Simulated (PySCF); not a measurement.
# CH3CF2CN: geometry, NMR shifts, spin-spin couplings and electronic excitations

Wanted: the NMR shifts, spin-spin couplings and electronic excitations of CH3CF2CN (`CC(F)(F)C#N`), by calculation.

Programs: PySCF 2.14.0, with density-fitted response routines of our own. Each step states its level of theory. These are calculated values for one molecule in the gas phase, unless marked as measured. Atoms are numbered from 0 throughout.

**Measured values to compare with.**

G. Saielli, R. Bini, A. Bagno, Computational 19F NMR. 2. Organic compounds, RSC Adv. 2014, ESI (exp. from Berger-Braun-Kalinowski 1994 and Everett 1995) reports: ¹⁹F shift of F2, F3 against CFCl3 (phase not stated) -85.4 ppm.

The results are compared with them further down.

### 1 Starting geometry

9 atoms, charge 0, multiplicity 1; geometry from: MMFF94s.

Bonds of the start (Å): C0–C1 1.51, C1–F2 1.36, C1–F3 1.36, C1–C4 1.47, C4–N5 1.16, C0–H6 1.09, C0–H7 1.10, C0–H8 1.10.

### 2 Geometry optimisation at PBE0-D3(BJ)/def2-SVP

Job settings and geometry (Å):

```
{"job": {"xc": "PBE0", "basis": "def2-SVP", "d3": "d3bj", "grid": 1, "kind": "geom"}, "charge": 0, "multiplicity": 1}
C     -1.001749     0.168015    -0.023881
C      0.380326    -0.381148     0.253644
F      0.420295    -1.688021    -0.123534
F      0.601588    -0.362677     1.596210
C      1.435932     0.371795    -0.437902
N      2.251972     0.984829    -0.996370
H     -1.754160    -0.421727     0.509928
H     -1.093054     1.205803     0.313380
H     -1.241148     0.123132    -1.091476
```

Launch:

```
$ OMP_NUM_THREADS=1 python probes_run.py task.json out
```

The driver reads the jobs from task.json and runs them one after another.

Output:

```text
step   0  E = -369.86788476  max force = 0.022714
step   1  E = -369.86768401  max force = 0.009487
step   2  E = -369.86844141  max force = 0.005144
step   3  E = -369.86903132  max force = 0.003813
step   4  E = -369.86920552  max force = 0.002621
step   5  E = -369.86923681  max force = 0.001614
step   6  E = -369.86925420  max force = 0.000540
step   7  E = -369.86926308  max force = 0.001005
step   8  E = -369.86926714  max force = 0.001093
step   9  E = -369.86926763  max force = 0.000495
step  10  E = -369.86926774  max force = 0.000104
optimisation converged
```

Wall time 33 s (1 thread of Arm Neoverse V1, shared host); peak memory 0.4 GiB.

The steps of the relaxation: (the energy doesn't fall at every step)

```csv
step,energy from step 0 (eV),largest force component (eV/Å)
0,0.0000,1.1680
1,0.0055,0.4878
2,-0.0151,0.2645
3,-0.0312,0.1961
4,-0.0359,0.1348
5,-0.0368,0.0830
6,-0.0373,0.0278
7,-0.0375,0.0517
8,-0.0376,0.0562
9,-0.0376,0.0255
10,-0.0376,0.0053
```

Close pairs (by a distance rule), those that changed most:

```csv
bond,before (Å),after (Å),change (Å)
C1–C4,1.470,1.487,+0.018
C1–F3,1.361,1.350,-0.011
C1–F2,1.361,1.350,-0.010
C4–N5,1.163,1.155,-0.009
C0–C1,1.513,1.505,-0.008
C0–H6,1.095,1.099,+0.004
C0–H7,1.095,1.098,+0.003
C0–H8,1.095,1.098,+0.003
```

The final coordinates are the input of the step that follows.

```csv
at the end point,value
point group (found at 0.08 Å tolerance),Cs
"rotational constants (GHz, main isotopes)","5.234, 2.893, 2.838"
dipole moment (D),3.15
```

### 3 NMR shieldings: PBE0/pcSseg-1

Job settings and geometry (Å):

```
{"job": {"kind": "nmr", "xc": "PBE0", "basis": "pcSseg-1"}, "charge": 0, "multiplicity": 1}
C     -1.013596    -0.009763    -0.178550
C      0.397904    -0.387443     0.183329
F      0.825841    -1.405781    -0.593615
F      0.454994    -0.807093     1.465121
C      1.350370     0.743734     0.025323
N      2.058649     1.645718    -0.110570
H     -1.649033    -0.894172    -0.033433
H     -1.363246     0.804226     0.469652
H     -1.061885     0.310571    -1.227258
```

With the program's defaults for keys left out, this is: GIAO PBE0/pcSseg-1 NMR shielding, non-relativistic, gas phase.

Output:

```text
coarse grid: 8352 points
cycle   1  E = -369.9378315448  dE =  8.263e-01  |g| = 8.231e-01  |ddm| = 2.656e+00
cycle   2  E = -369.6285075666  dE =  3.093e-01  |g| = 1.530e+00  |ddm| = 1.347e+00
cycle   3  E = -370.0492205126  dE = -4.207e-01  |g| = 2.755e-01  |ddm| = 9.833e-01
cycle   4  E = -370.0640311827  dE = -1.481e-02  |g| = 6.662e-02  |ddm| = 1.863e-01
cycle   5  E = -370.0648529014  dE = -8.217e-04  |g| = 1.937e-02  |ddm| = 5.222e-02
cycle   6  E = -370.0649268265  dE = -7.393e-05  |g| = 2.322e-03  |ddm| = 1.391e-02
cycle   7  E = -370.0649279760  dE = -1.150e-06  |g| = 4.372e-04  |ddm| = 2.144e-03
final grid: 83944 points
cycle   8  E = -370.1121493425  dE = -2.819e-05  |g| = 6.072e-03  |ddm| = 2.029e-02
cycle   9  E = -370.1121449446  dE =  4.398e-06  |g| = 8.191e-03  |ddm| = 9.119e-03
cycle  10  E = -370.1121569815  dE = -1.204e-05  |g| = 7.457e-04  |ddm| = 4.738e-03
cycle  11  E = -370.1121570632  dE = -8.167e-08  |g| = 3.416e-04  |ddm| = 6.317e-04
cycle  12  E = -370.1121570797  dE = -1.656e-08  |g| = 2.063e-04  |ddm| = 3.086e-04
cycle  13  E = -370.1121570881  dE = -8.361e-09  |g| = 2.700e-05  |ddm| = 1.240e-04
cycle  14  E = -370.1121570882  dE = -1.613e-10  |g| = 4.469e-06  |ddm| = 2.211e-05
converged SCF energy = -370.1121570882

GIAO shielding tensors (ppm)
atom      isotropic    diamagn.    paramagn.     s11        s22        s33       span
  0 C      157.020     250.232     -93.211    139.463    146.071    185.528     46.065
  1 C       72.962     237.501    -164.540     49.219     82.100     87.566     38.347
  2 F      281.620     471.837    -190.217    176.695    326.202    341.962    165.267
  3 F      281.672     471.842    -190.169    177.018    325.893    342.106    165.089
  4 C       65.608     263.138    -197.530    -50.503    -48.867    296.193    346.696
  5 N      -46.471     337.358    -383.829   -207.551   -207.090    275.228    482.779
  6 H       29.317      28.329       0.988     26.075     27.093     34.784      8.709
  7 H       29.502      28.966       0.535     26.244     27.615     34.646      8.402
  8 H       29.503      28.963       0.540     26.241     27.610     34.659      8.417
```

Run time: 7.7 s. Hardware: 1 thread of Arm Neoverse V1, shared host; peak memory 0.54 GiB.

Shifts follow as δ = σ(reference) − σ, with reference shieldings (ppm) from runs at the same level and on the same kind of geometry: ¹H TMS 31.27, ¹³C TMS 184.4, ¹⁹F CFCl3 177.2, ¹⁵N NH3 265.7. The references are single molecules in the gas phase, so shifts against H2O, NH3, PH3, H3PO4 or CFCl3 are not on the usual liquid scales and can be off by tens of ppm. Atoms listed in one row are averaged.

```csv
atoms,environment,σ (ppm),δ (ppm),δ scaled to CDCl3,measured
C4,nitrile carbon,65.6,118.8,114.9,–
C1,"fully substituted sp3 carbon bonded to 2 F, α to a nitrile",73.0,111.4,107.7,–
C0,methyl carbon,157.0,27.4,26.1,–
"H6, H7, H8",hydrogen on a methyl carbon,29.44,1.83,1.95,–
"F2, F3",fluorine of a CF2 group,281.6,-104.4,–,-85.4
N5,nitrile nitrogen,-46.5,312.1,–,–
```

The scaled column applies a straight-line fit of computed shieldings to shifts measured in CDCl3, and one for carbons that bear F (root-mean-square error 0.21 ppm for H, 2.0 ppm for C).

Measured data from: G. Saielli, R. Bini, A. Bagno, Computational 19F NMR. 2. Organic compounds, RSC Adv. 2014, ESI (exp. from Berger-Braun-Kalinowski 1994 and Everett 1995), against CFCl3.

The run also stored atomic charges by several schemes (e):

```csv
atoms,Mulliken,IAO,Hirshfeld,ESP fit
C0,-0.26,-0.44,-0.12,-0.59
C1,0.49,0.57,0.21,0.57
"F2, F3",-0.27,-0.28,-0.08,-0.22
C4,0.08,0.10,0.07,0.25
N5,-0.22,-0.18,-0.18,-0.37
```

Mayer bond orders: C0–C1 1.04, C1–F2 0.96, C1–F3 0.96, C1–C4 0.90, C4–N5 3.03.

### 4 J couplings: B3LYP/pcJ-1

The job, as its differences from that of step 3:

```diff
@@ -1,2 +1,2 @@
-{"job": {"kind": "nmr", "xc": "PBE0", "basis": "pcSseg-1"}, "charge": 0, "multiplicity": 1}
+{"job": {"kind": "j", "xc": "B3LYP", "basis": "pcJ-1"}, "charge": 0, "multiplicity": 1}
 C     -1.013596    -0.009763    -0.178550
```

Level: B3LYP/pcJ-1 indirect spin-spin coupling, non-relativistic, gas phase.

Output:

```text
coarse grid: 8352 points
cycle   1  E = -370.3547997291  dE =  7.794e-01  |g| = 8.753e-01  |ddm| = 2.582e+00
cycle   2  E = -369.9556702754  dE =  3.991e-01  |g| = 1.716e+00  |ddm| = 1.440e+00
cycle   3  E = -370.4711129008  dE = -5.154e-01  |g| = 3.241e-01  |ddm| = 1.064e+00
cycle   4  E = -370.4909662743  dE = -1.985e-02  |g| = 8.739e-02  |ddm| = 2.149e-01
cycle   5  E = -370.4923522858  dE = -1.386e-03  |g| = 2.650e-02  |ddm| = 6.562e-02
cycle   6  E = -370.4924895012  dE = -1.372e-04  |g| = 3.026e-03  |ddm| = 1.750e-02
cycle   7  E = -370.4924913297  dE = -1.828e-06  |g| = 6.850e-04  |ddm| = 2.755e-03
final grid: 83944 points
cycle   8  E = -370.5441783988  dE = -1.269e-04  |g| = 6.235e-03  |ddm| = 1.376e-02
cycle   9  E = -370.5441720187  dE =  6.380e-06  |g| = 8.841e-03  |ddm| = 8.115e-03
cycle  10  E = -370.5441844570  dE = -1.244e-05  |g| = 6.024e-04  |ddm| = 4.806e-03
cycle  11  E = -370.5441844618  dE = -4.725e-09  |g| = 5.116e-04  |ddm| = 5.708e-04
cycle  12  E = -370.5441845054  dE = -4.362e-08  |g| = 2.085e-04  |ddm| = 3.516e-04
cycle  13  E = -370.5441845145  dE = -9.171e-09  |g| = 1.978e-05  |ddm| = 1.244e-04
cycle  14  E = -370.5441845146  dE = -7.515e-11  |g| = 4.882e-06  |ddm| = 1.614e-05
converged SCF energy = -370.5441845146

Indirect spin-spin couplings (Hz)
  i      j    bonds     total        FC       PSO       DSO        SD
  0 C    1 C    1     51.999    52.130    -1.527     0.322     1.074
  0 C    2 F    2     26.516    28.832    -3.162    -0.061     0.907
  0 C    3 F    2     26.683    29.042    -3.188    -0.060     0.889
  0 C    4 C    2      6.479     6.486     0.004     0.045    -0.056
  0 C    5 N    3     -0.318    -0.354    -0.036     0.030     0.041
  0 C    6 H    1    139.506   137.713     0.861     0.769     0.163
  0 C    7 H    1    138.900   137.071     0.914     0.746     0.169
  0 C    8 H    1    138.992   137.164     0.913     0.745     0.170
  1 C    2 F    1   -302.068  -300.097   -16.404     1.162    13.271
  1 C    3 F    1   -301.957  -299.868   -16.490     1.162    13.240
  1 C    4 C    1     93.166    93.542    -1.459     0.390     0.693
  1 C    5 N    2      2.032     2.877    -0.546     0.041    -0.340
  1 C    6 H    2     -8.949    -8.916    -0.275     0.170     0.072
  1 C    7 H    2     -2.141    -2.172    -0.220     0.162     0.088
  1 C    8 H    2     -2.128    -2.159    -0.218     0.161     0.089
  2 F    3 F    2    265.352    49.066   129.072    -0.574    87.788
  2 F    4 C    2     47.630    46.980    -0.562     0.135     1.076
  2 F    5 N    3      0.643    -1.601     0.849     0.145     1.250
  2 F    6 H    3      9.491     9.949     0.062    -0.083    -0.437
  2 F    7 H    3     41.640    43.253     0.697    -2.167    -0.144
  2 F    8 H    3      2.315     1.488     1.238    -0.152    -0.260
  3 F    4 C    2     47.511    46.864    -0.574     0.134     1.086
  3 F    5 N    3      0.640    -1.600     0.849     0.145     1.246
  3 F    6 H    3      9.636    10.109     0.041    -0.076    -0.439
  3 F    7 H    3      2.395     1.571     1.236    -0.148    -0.264
  3 F    8 H    3     41.849    43.460     0.701    -2.168    -0.144
  4 C    5 N    1    -17.032    -9.293    -0.519    -0.011    -7.208
  4 C    6 H    3      9.129     9.021     0.436    -0.395     0.066
  4 C    7 H    3      0.828     0.807    -0.083     0.163    -0.059
  4 C    8 H    3      0.806     0.785    -0.082     0.162    -0.059
  5 N    6 H    4     -0.422    -0.400    -0.236     0.185     0.028
  6 H    7 H    2    -14.349   -14.702     2.493    -2.359     0.219
  6 H    8 H    2    -14.287   -14.639     2.499    -2.366     0.218
  7 H    8 H    2    -14.755   -15.127     2.548    -2.404     0.229
```

Wall time 30 s (1 thread of Arm Neoverse V1, shared host); peak memory 0.85 GiB.

Couplings of 1 Hz or more, nine at most for each number of bonds, with means over like pairs (isotopes 13C, 19F, 1H, 15N):

```csv
pair,bonds,J (Hz),Fermi contact (Hz)
C1–F2,1,-302.0,-300.0
C0–H6,1,139.1,137.3
C1–C4,1,93.2,93.5
C0–C1,1,52.0,52.1
C4–N5,1,-17.0,-9.3
F2–F3,2,265.4,49.1
F2–C4,2,47.6,46.9
C0–F2,2,26.6,28.9
H6–H7,2,-14.5,-14.8
C0–C4,2,6.5,6.5
C1–H6,2,-4.4,-4.4
C1–N5,2,2.0,2.9
F2–H6,3,17.9,18.3
C4–H6,3,3.6,3.5
```

Quadrupole couplings from the field gradients of the same density:

```csv
atom,isotope,eQq/h (MHz),η
N5,14N,-4.891,0.05
```

Joined with the shifts from before (PBE0/pcSseg-1, unscaled), the couplings predict the line list below for 600 MHz.

¹H NMR δ 1.83 (t, J = 17.9 Hz, 3H).

### 5 Ultraviolet spectrum: CAM-B3LYP/def2-SVPD

The job, as its differences from that of step 4:

```diff
@@ -1,2 +1,2 @@
-{"job": {"kind": "j", "xc": "B3LYP", "basis": "pcJ-1"}, "charge": 0, "multiplicity": 1}
+{"job": {"kind": "uv", "xc": "CAM-B3LYP", "basis": "def2-SVPD", "ip": true}, "charge": 0, "multiplicity": 1}
 C     -1.013596    -0.009763    -0.178550
```

Method: TDDFT CAM-B3LYP/def2-SVPD, vertical, gas phase, core orbitals frozen in the response.

Output:

```text
coarse grid: 8352 points
cycle   1  E = -369.9383679228  dE =  8.676e-01  |g| = 8.688e-01  |ddm| = 3.765e+00
cycle   2  E = -369.7421401957  dE =  1.962e-01  |g| = 1.371e+00  |ddm| = 1.996e+00
cycle   3  E = -370.0870311826  dE = -3.449e-01  |g| = 1.728e-01  |ddm| = 1.284e+00
cycle   4  E = -370.0922688620  dE = -5.238e-03  |g| = 6.766e-02  |ddm| = 2.352e-01
cycle   5  E = -370.0931497962  dE = -8.809e-04  |g| = 1.515e-02  |ddm| = 8.420e-02
cycle   6  E = -370.0931912668  dE = -4.147e-05  |g| = 2.555e-03  |ddm| = 1.842e-02
cycle   7  E = -370.0931929296  dE = -1.663e-06  |g| = 3.791e-04  |ddm| = 5.627e-03
final grid: 83944 points
cycle   8  E = -370.1473617161  dE = -2.131e-05  |g| = 3.952e-03  |ddm| = 4.223e-02
cycle   9  E = -370.1473608220  dE =  8.941e-07  |g| = 4.783e-03  |ddm| = 7.775e-03
cycle  10  E = -370.1473645442  dE = -3.722e-06  |g| = 3.668e-04  |ddm| = 3.465e-03
cycle  11  E = -370.1473645583  dE = -1.415e-08  |g| = 2.769e-04  |ddm| = 5.920e-04
cycle  12  E = -370.1473645724  dE = -1.408e-08  |g| = 9.014e-05  |ddm| = 3.604e-04
cycle  13  E = -370.1473645742  dE = -1.802e-09  |g| = 8.302e-06  |ddm| = 9.099e-05
cycle  14  E = -370.1473645742  dE = -2.183e-11  |g| = 2.923e-06  |ddm| = 2.297e-05
converged SCF energy = -370.1473645742

Static polarisability (au): isotropic 41.788, principal 36.424 37.804 51.136

Singlet excitations
state   eV       nm        f      main configurations
  1   7.4909    165.5   0.00007   H->L 0.72, H-1->L+1 0.16
  2   7.8902    157.1   0.00008   H-1->L 0.50, H->L+1 0.37
  3   7.9225    156.5   0.00100   H-1->L+1 0.63, H->L 0.20, H-1->L+2 0.09
  4   8.8118    140.7   0.01105   H-2->L 0.91
  5   9.0359    137.2   0.01092   H-2->L+1 0.76, H-2->L+2 0.08
  6   9.7712    126.9   0.03960   H->L+2 0.47, H->L+1 0.24, H->L+3 0.17
  7   9.8161    126.3   0.00171   H-3->L 0.73, H-1->L+2 0.10
  8   9.9276    124.9   0.03377   H-1->L+2 0.48, H-1->L+3 0.18, H-3->L 0.17
  9  10.1000    122.8   0.03815   H-3->L+1 0.67, H-2->L+1 0.11
 10  10.3924    119.3   0.03426   H-2->L+2 0.57, H-2->L+3 0.10

Triplet excitations (Tamm-Dancoff, eV): 6.1220 6.7101 6.7325 7.4991
Vertical ionisation energy (delta-SCF) = 13.2038 eV
```

Wall time 90 s (1 thread of Arm Neoverse V1, shared host); peak memory 0.65 GiB.

Frontier orbitals and where they lie:

```csv
orbital,eV,atoms
HOMO−3,-13.08,"N5 34 %, F3 15 %, F2 15 %"
HOMO−2,-12.46,"N5 45 %, C4 16 %, F3 12 %"
HOMO−1,-12.09,"N5 49 %, C4 40 %"
HOMO,-11.98,"N5 46 %, C4 36 %, C0 7 %"
LUMO,0.72,"N5 36 %, C4 31 %, C1 12 %"
LUMO+1,0.82,"C4 32 %, N5 28 %, C1 14 %"
LUMO+2,1.05,"C0 28 %, C4 17 %, H7 11 %"
```

With each of the 10 states as a Gaussian band of 0.4 eV half-width at 1/e, the curve within the window shown has maxima at 138 nm (ε 850), 124 nm (ε 4,500) L/(mol cm). Beyond the last state computed it falls off for lack of states. The curve at chosen wavelengths:

```tsv
nm	ε (L/mol/cm)
116	1007
119	2600
121	3680
124	4517
126	4172
129	2618
131	1600
134	871
136	814
139	844
141	760
144	496
146	315
149	135
151	80
154	53
156	49
159	42
161	35
164	22
166	15
169	8
171	5
174	2
176	1
179	0
```

Further results of this job:

```csv
property,computed
dipole moment (D),3.31
polarisability (Å³),6.19
HOMO–LUMO gap (eV),12.71
−ε(HOMO) (eV),11.98
```

### 6 Nuclear shieldings: PBE/pcSseg-2

The job, as its differences from that of step 5:

```diff
@@ -1,2 +1,2 @@
-{"job": {"kind": "uv", "xc": "CAM-B3LYP", "basis": "def2-SVPD", "ip": true}, "charge": 0, "multiplicity": 1}
+{"job": {"kind": "nmr", "xc": "PBE", "basis": "pcSseg-2", "pop": false}, "charge": 0, "multiplicity": 1}
 C     -1.013596    -0.009763    -0.178550
```

With the program's defaults for keys left out, this is: GIAO PBE/pcSseg-2 NMR shielding, non-relativistic, gas phase.

Output:

```text
coarse grid: 8352 points
cycle   1  E = -370.1607055345  dE =  7.363e-01  |g| = 8.584e-01  |ddm| = 2.115e+00
cycle   2  E = -369.5576302067  dE =  6.031e-01  |g| = 1.979e+00  |ddm| = 1.468e+00
cycle   3  E = -370.2293066708  dE = -6.717e-01  |g| = 5.311e-01  |ddm| = 1.174e+00
cycle   4  E = -370.2888040976  dE = -5.950e-02  |g| = 1.046e-01  |ddm| = 3.072e-01
cycle   5  E = -370.2904868847  dE = -1.683e-03  |g| = 5.227e-02  |ddm| = 9.846e-02
cycle   6  E = -370.2910279855  dE = -5.411e-04  |g| = 8.207e-03  |ddm| = 3.416e-02
cycle   7  E = -370.2910429037  dE = -1.492e-05  |g| = 1.692e-03  |ddm| = 9.347e-03
cycle   8  E = -370.2910434599  dE = -5.561e-07  |g| = 2.149e-04  |ddm| = 1.596e-03
final grid: 83944 points
cycle   9  E = -370.2951346091  dE = -1.217e-04  |g| = 1.056e-02  |ddm| = 5.082e-02
cycle  10  E = -370.2950900149  dE =  4.459e-05  |g| = 1.913e-02  |ddm| = 1.785e-02
cycle  11  E = -370.2951566344  dE = -6.662e-05  |g| = 2.483e-03  |ddm| = 1.053e-02
cycle  12  E = -370.2951573252  dE = -6.908e-07  |g| = 1.564e-03  |ddm| = 2.252e-03
cycle  13  E = -370.2951578132  dE = -4.880e-07  |g| = 4.514e-04  |ddm| = 9.554e-04
cycle  14  E = -370.2951578509  dE = -3.769e-08  |g| = 7.198e-05  |ddm| = 2.388e-04
cycle  15  E = -370.2951578520  dE = -1.139e-09  |g| = 2.113e-05  |ddm| = 8.205e-05
cycle  16  E = -370.2951578521  dE = -9.391e-11  |g| = 4.884e-06  |ddm| = 1.800e-05
converged SCF energy = -370.2951578521

GIAO shielding tensors (ppm)
atom      isotropic    diamagn.    paramagn.     s11        s22        s33       span
  0 C      151.482     246.606     -95.124    133.689    139.545    181.210     47.520
  1 C       58.733     237.879    -179.146     33.089     68.388     74.723     41.634
  2 F      254.803     468.647    -213.844    146.279    299.572    318.560    172.281
  3 F      254.867     468.655    -213.788    146.621    299.371    318.609    171.988
  4 C       60.071     264.713    -204.642    -56.411    -55.043    291.668    348.078
  5 N      -43.167     333.595    -376.762   -200.322   -199.565    270.386    470.708
  6 H       29.431      29.448      -0.017     26.525     27.577     34.192      7.668
  7 H       29.423      30.211      -0.788     26.456     27.702     34.111      7.654
  8 H       29.425      30.206      -0.781     26.455     27.696     34.124      7.669
```

Run time: 36 s. Hardware: 1 thread of Arm Neoverse V1, shared host; peak memory 0.73 GiB.

In short: δ C1 120.7, C4 119.3, C0 27.9, F2 -111.9, H6 1.75 ppm (means over like atoms).

### 7 Side by side: NMR shifts

Shifts (ppm), means over like atoms, with basis size and wall time (the measured row can stand on another reference than the computed rows):

```csv
run,C4,C1,C0,H6,F2,N5,functions,time
PBE0/pcSseg-1,118.8,111.4,27.4,1.83,-104.4,312.1,117,7.7 s
PBE/pcSseg-2,119.3,120.7,27.9,1.75,-111.9,304.2,258,36 s
measured,–,–,–,–,-85.4,–,–,–
```

Measured: G. Saielli, R. Bini, A. Bagno, Computational 19F NMR. 2. Organic compounds, RSC Adv. 2014, ESI (exp. from Berger-Braun-Kalinowski 1994 and Everett 1995).

### 8 What came out

| quantity | value |
| --- | --- |
| point group | Cs |
| rotational constants (main isotopes) | 5.23, 2.89, 2.84 GHz |
| ¹³C shifts against TMS (PBE0/pcSseg-1) | 118.8, 111.4, 27.4 ppm |
| ¹H shifts against TMS (PBE0/pcSseg-1, means over atoms taken as alike) | 1.83 ppm |
| ¹⁹F shifts against CFCl3 (PBE0/pcSseg-1, means over atoms taken as alike) | -104.4 ppm |
| ¹⁵N shifts against NH3 (PBE0/pcSseg-1) | 312.1 ppm |
| measured, and computed on the same scale | F2 δ -85.4, -104.4 ppm |
| largest coupling of the table (B3LYP/pcJ-1) | ¹J(C,F) C1–F2, -302.0 Hz |
| lowest singlet (CAM-B3LYP/def2-SVPD) | 7.49 eV (166 nm), f = 0.000 |
| brightest single state of those computed | state 6, 9.77 eV, f = 0.040 |
| lowest triplet | 6.12 eV |
| vertical ionisation energy (ΔSCF) | 13.20 eV |
| range of the shift of C1 | 111.4 to 120.7 ppm |

Over 10 steps the energy fell by 0.038 eV; of the close pairs, C1–C4 changed most, 1.470 to 1.487 Å. No frequency check was run at this level, so the end point may be a saddle. At PBE0/pcSseg-1: The widest tensor belongs to N5: span 483 ppm, with a paramagnetic part of -384 ppm. The one measured ¹⁹F shift is missed by -19.0 ppm (computed less measured, unscaled). Vibration, temperature and solvent are missing from the calculation, and it holds one conformer, so part of the miss against the measured shifts is not the functional's. In the run at B3LYP/pcJ-1, the largest coupling of the table is C1–F2 (mean over like pairs), -302.0 Hz, of which the Fermi-contact term gives -300.0 Hz. Density functionals describe couplings to fluorine poorly, F–F couplings above all, so those rows are rough. The lowest singlet, at 7.49 eV, is HOMO→LUMO 0.72, HOMO−1→LUMO+1 0.16 and is dark; of the 10 states computed, the strongest absorption comes from state 6 at 9.77 eV (the last state computed is bright too, and its partners may lie past the list). The lowest triplet lies 1.37 eV below the lowest singlet (triplets in Tamm-Dancoff, singlets in full TDDFT). The orbital energy would give 11.98 eV for ionisation, ΔSCF gives 13.20 eV. In ppm, C1 moves most: its shift spreads over 9.2 ppm, from 111.4 (PBE0/pcSseg-1) to 120.7 (PBE/pcSseg-2).
